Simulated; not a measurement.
Relaxed bulk Y2C:

```xyz
3
Lattice="1.8036 1.0413 6.1394 -1.8036 1.0413 6.1394 0.0000 -2.0826 6.1394" Properties=species:S:1:pos:R:3 pbc="T T T"
Y     0.0000    0.0000    4.7931
Y     0.0000    0.0000   13.6250
C     0.0000    0.0000    0.0000
```

Miller indices refer to the conventional cell of R-3m (No. 166), a = 3.607 Å, b = 3.607 Å, c = 18.418 Å, α = 90.00°, β = 90.00°, γ = 120.00°.

The (001) slab of 5 planes, 9.6 Å thick with 15 Å of vacuum as cut; outer planes Y (top) and Y (bottom).

Level of theory: DFT PBE, scalar-relativistic, plane waves, PAW. Settings: cutoff 420 eV, Γ-centred mesh 12×12×1 on the computed 5-atom cell, Gaussian smearing of 0.10 eV; no spin polarisation. A dipole correction removes the field between periodic images along c.

The slab isn't stoichiometric (Y4C), so its surface energy depends on the chemical potentials; it is given with the excess atoms taken from the element's standard state, a limit at which the compound may itself be unstable, so the figure can be too low.

With the atoms at the bulk's places:

```json
{
  "Surface energy with the excess atoms taken from the elements": "1.18 J/m²",
  "Work function": "3.43 eV"
}
```

Problem. What changes when all atoms relax within this surface cell and its symmetry?

Solution. The energy falls by 0.048 J/m² a face, and the largest move is 0.22 Å.

| Property | Result |
| --- | --- |
| Surface energy with the excess atoms taken from the elements | 1.13 J/m² |
| Work function | 3.52 eV |

```tsv
plane (bottom to top)	atoms	spacing to next, bulk (Å)	relaxed (Å)	change (%)
1	Y	3.447	3.224	-6.5
2	Y	1.346	1.352	+0.4
3	C	1.346	1.352	+0.4
4	Y	3.447	3.224	-6.5
5	Y
```

In some of the runs charge leaks into the vacuum, so their work functions can be off.

Timing: 6 of the runs behind this (inputs of 2 to 5 atoms) needed 2.5 to 68 s of wall time each (median 7.6 s), on one thread of Intel Xeon Platinum 8488C (Sapphire Rapids), where recorded. Among them: PBE single point (2 runs, 3 to 5 atoms), 7.5 to 7.6 s each; PBE relaxation (5 atoms), 36 s; PBE cell relaxation (3 atoms), 68 s. Each time covers all that its run computed. Some hosts were shared with other jobs. The program was a development build.
